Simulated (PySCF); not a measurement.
# CS2 (carbon disulfide) at 6 levels

Aim: a comparison of 6 runs (HF/STO-3G, B3LYP/cc-pVTZ, M06-L/cc-pVTZ, wB97M-V/cc-pVTZ, wB97X/cc-pVTZ, SCS-MP2/cc-pVTZ) of CS2 (carbon disulfide). Input form: a Python script.

The results are computed with PySCF 2.14.0.

2 further runs of the same task are left out: 2 set aside as unsound or not needed. Runs told in other sessions of the task aren't counted.

**Experimental background.**

Electron diffraction from laser-aligned molecules in a helium-seeded jet, at a rotational temperature near 30 K, gives a C–S distance of $1.53 \pm 0.03$ Å and an S–S distance of $3.11 \pm 0.03$ Å, consistent with the electronic ground state [1]. Twice the first equals the second within the errors, as a linear molecule requires.

Infrared spectroscopy places the antisymmetric stretch of $^{13}\mathrm{CS_2}$, formed in an irradiated ice of $^{13}\mathrm{C}^{18}\mathrm{O}$ and $\mathrm{CS_2}$ at 7 K, at $1468\ \mathrm{cm^{-1}}$ [2]. The heavier carbon alone lowers this mode by roughly $50\ \mathrm{cm^{-1}}$.

Ultraviolet absorption of jet-cooled vapour, quoted from earlier work, gives $392\ \mathrm{cm^{-1}}$ for the symmetric stretch and $426\ \mathrm{cm^{-1}}$ for the bend of the bent excited state $^1B_2(^1\Sigma_u^+)$ [3]. Quantum beats in time-resolved photoelectron imaging give level spacings of $386 \pm 17$ and $424 \pm 17\ \mathrm{cm^{-1}}$ for the same modes [3], in agreement with absorption. An earlier two-photon study put the antisymmetric stretch of this state at $1567\ \mathrm{cm^{-1}}$ [3]. This value needs caution: the same band was not observed in one-photon absorption, and it exceeds the ground-state value although excitation weakens the bonds.

Hard X-ray photoelectron spectroscopy of the gas reaches states with two 1s holes on one atom and an electron promoted to an empty orbital. Relative to the neutral ground state, a peak at about $639.0 \pm 0.7$ eV is essentially C $1s^{-2}(7\sigma_g^*)$, and one at about $5148.0 \pm 0.7$ eV is assigned to S $1s^{-2}(5\pi^*)$, though it may comprise two states [4]. For the sulphur state, relativity raises the energy by far more than the quoted uncertainty.

Sources

[1] "Imaging of Alignment, Deformation and Dissociation of CS2 Molecules using Ultrafast Electron Diffraction" (2014, arXiv:1410.6429)
[2] "Ice origins of OCS and chemistry of CS2-bearing ice mantles" (2024, arXiv:2410.07736)
[3] "Excited-State Dynamics of CS2 Studied by Photoelectron Imaging with a Time Resolution of 22 fs" (2011, doi:10.1002/asia.201100458)
[4] "Cationic double K-hole pre-edge states of CS2 and SF6" (2017, doi:10.1038/s41598-017-13607-6)

This is context; the session makes no direct comparison.

### Step 1. The structure to begin with

CS2 has 3 atoms, charge 0, and is taken as a singlet. As SMILES, `S=C=S`. The coordinates come from a PBE0-D4/def2-TZVP relaxation.

Bond lengths: S1–C2 1.548 Å, C2–S3 1.548 Å. Angles: S1–C2–S3 180.0°.

### Step 2. The energy at HF/STO-3G (run 1)

Input file input.py:

```python
# S=C=S
from pyscf import gto

mol = gto.M(
    atom=[
    ('S', (1.357000, -0.156000, 0.729100)),
    ('C', (-0.000000, -0.000000, -0.000000)),
    ('S', (-1.357000, 0.156000, -0.729100)),
],
    basis='sto-3g',
    spin=0,
    verbose=3,
    max_memory=1860,
)

mf = mol.RHF()
mf.conv_tol = 1e-10
mf.kernel()
if not mf.converged:
    mf = mf.newton().run(mf.mo_coeff, mf.mo_occ)

e_final = mf.e_tot
print('Final energy', e_final)
```

Command:

```
$ OMP_NUM_THREADS=1 python input.py
```

Log:

```text
<dir> SyntaxWarning: invalid escape sequence '\W'
  S = {(paw_set(r)[0], bool(re.search(r"spin_orbit\W+true|paw_fr", str((r.get("files") or {}).get("input") or "")) or re.search("(?i)spin.orbit\W+(value\W+)?(true|yes)|value\W+spin-orbit", json.dumps(r.get("inputs"), default=str)))) for r in records}
converged SCF energy = -823.723308277068
Final energy -823.7233082770683
```

Run time: 0.85 s. Hardware: 1 thread of Arm Neoverse V1, shared host; peak memory 0.12 GiB.

### Step 3. A single-point energy at B3LYP/cc-pVTZ (run 2)

Input file run.py:

```python
from pyscf import gto, dft

molecule = gto.M(
    atom='S 1.357000 -0.156000 0.729100; C -0.000000 -0.000000 -0.000000; S -1.357000 0.156000 -0.729100',
    spin=0,
    verbose=3,
    max_memory=1860,
    basis='cc-pvtz',
)

mf = dft.RKS(molecule, xc='b3lyp')
mf.grids.level = 5
mf.conv_tol = 1e-10
mf.kernel()
if not mf.converged:
    mf = mf.newton().run(mf.mo_coeff, mf.mo_occ)

e_tot = mf.e_tot
print('E = %.10f Eh' % e_tot)
```

Command:

```
$ OMP_NUM_THREADS=1 python run.py
```

Log:

```text
<dir> SyntaxWarning: invalid escape sequence '\W'
  S = {(paw_set(r)[0], bool(re.search(r"spin_orbit\W+true|paw_fr", str((r.get("files") or {}).get("input") or "")) or re.search("(?i)spin.orbit\W+(value\W+)?(true|yes)|value\W+spin-orbit", json.dumps(r.get("inputs"), default=str)))) for r in records}
converged SCF energy = -834.571895264845
E = -834.5718952648 Eh
```

It took 9.9 s on 1 thread of Arm Neoverse V1, shared host; peak memory 0.48 GiB.

Runs 3 to 4 aren't shown in full; the table further down has their settings and results.

### Step 4. A single-point energy at wB97X/cc-pVTZ (run 5)

Input file job.py:

```python
from pyscf import gto, dft

mol = gto.Mole()
mol.atom = [
    ('S', (1.357000, -0.156000, 0.729100)),
    ('C', (-0.000000, -0.000000, -0.000000)),
    ('S', (-1.357000, 0.156000, -0.729100)),
]
mol.basis = 'cc-pvtz'
mol.max_memory = 1860
mol.verbose = 3
mol.build()

myscf = dft.RKS(mol)
myscf.xc = 'wb97x'
myscf.conv_tol = 1e-10
myscf.grids.level = 5
myscf.kernel()
if not myscf.converged:
    myscf = myscf.newton().run(myscf.mo_coeff, myscf.mo_occ)

e_final = myscf.e_tot
print('Final energy', e_final)
```

Command:

```
$ OMP_NUM_THREADS=1 python job.py
```

Log:

```text
<dir> SyntaxWarning: invalid escape sequence '\W'
  S = {(paw_set(r)[0], bool(re.search(r"spin_orbit\W+true|paw_fr", str((r.get("files") or {}).get("input") or "")) or re.search("(?i)spin.orbit\W+(value\W+)?(true|yes)|value\W+spin-orbit", json.dumps(r.get("inputs"), default=str)))) for r in records}
converged SCF energy = -834.506107407666
Final energy -834.5061074076661
```

It took 18 s on 1 thread of Arm Neoverse V1, shared host; peak memory 0.48 GiB.

### Step 5. The energy at SCS-MP2/cc-pVTZ (run 6)

Input file input.py:

```python
# S=C=S
from pyscf import gto, scf, mp

mol = gto.M(
    atom='''
S      2.564358    -0.294797     1.377799
C      0.000000     0.000000     0.000000
S     -2.564358     0.294797    -1.377799
''',
    basis='cc-pvtz',
    unit='bohr',
    verbose=3,
    max_memory=1860,
    charge=0,
)

mf = scf.RHF(mol)
mf.conv_tol = 1e-10
mf.kernel()
if not mf.converged:
    mf = mf.newton().run(mf.mo_coeff, mf.mo_occ)

pt = mp.MP2(mf, frozen=11).run()
e_tot = mf.e_tot + 1.2 * pt.e_corr_os + pt.e_corr_ss / 3
print('E(%s) = %.9f' % ('SCS-MP2', e_tot))
```

Command:

```
$ OMP_NUM_THREADS=1 python input.py
```

Log:

```text
<dir> SyntaxWarning: invalid escape sequence '\W'
  S = {(paw_set(r)[0], bool(re.search(r"spin_orbit\W+true|paw_fr", str((r.get("files") or {}).get("input") or "")) or re.search("(?i)spin.orbit\W+(value\W+)?(true|yes)|value\W+spin-orbit", json.dumps(r.get("inputs"), default=str)))) for r in records}
converged SCF energy = -832.966998672576
E(RMP2) = -833.460826440941  E_corr = -0.493827768364971
E(SCS-RMP2) = -833.446633740824  E_corr = -0.479635068248319
E(SCS-MP2) = -833.446633741
```

It took 2.5 s on 1 thread of Arm Neoverse V1, shared host; peak memory 0.23 GiB.

### Step 6. All runs side by side

| run | level | integration grid | nlc grid | energy (Eh) | dipole moment (D) of the reference | HOMO energy (eV) | LUMO energy (eV) | wall time |
| --- | --- | --- | --- | --- | --- | --- | --- | --- |
| 1 | HF/STO-3G | – | – | -823.723308 | 0.00 | -6.34 | 6.62 | 0.85 s |
| 2 | B3LYP/cc-pVTZ | 5 | – | -834.571895 | 0.00 | -7.59 | -2.09 | 9.9 s |
| 3 | M06-L/cc-pVTZ | 5 | – | -834.531911 | 0.00 | -6.97 | -2.51 | 20 s |
| 4 | wB97M-V/cc-pVTZ | 5 | 1 | -834.483537 | 0.00 | -9.73 | 0.19 | 42 s |
| 5 | wB97X/cc-pVTZ | 5 | – | -834.506107 | 0.00 | -9.96 | 0.10 | 18 s |
| 6 | SCS-MP2/cc-pVTZ | – | – | -833.446634 | 0.00 | -10.12 | 1.48 | 2.5 s |

### Step 7. Summary of results

```
                                           quantity          value
                                run 6: total energy  -833.44663 Eh
        run 6: dipole moment (Hartree–Fock density)         0.00 D
         run 6: HOMO energy (Hartree–Fock orbitals)      -10.12 eV
         run 6: LUMO energy (Hartree–Fock orbitals)        1.48 eV
       run 6: HOMO–LUMO gap (Hartree–Fock orbitals)       11.60 eV
run 6: correlation energy (11 core orbitals frozen)     -479.6 mEh
```

What this shows: Over runs 1, 2, 3, 4, 5 the HOMO–LUMO gap runs from 4.46 eV (M06-L/cc-pVTZ) to 12.96 eV (HF/STO-3G). The two ends differ in method and basis. Totals of different functionals can't be ranked against each other. In run 1 the basis is minimal, so the values are rough. All runs together took 94 s, the longest 42 s.
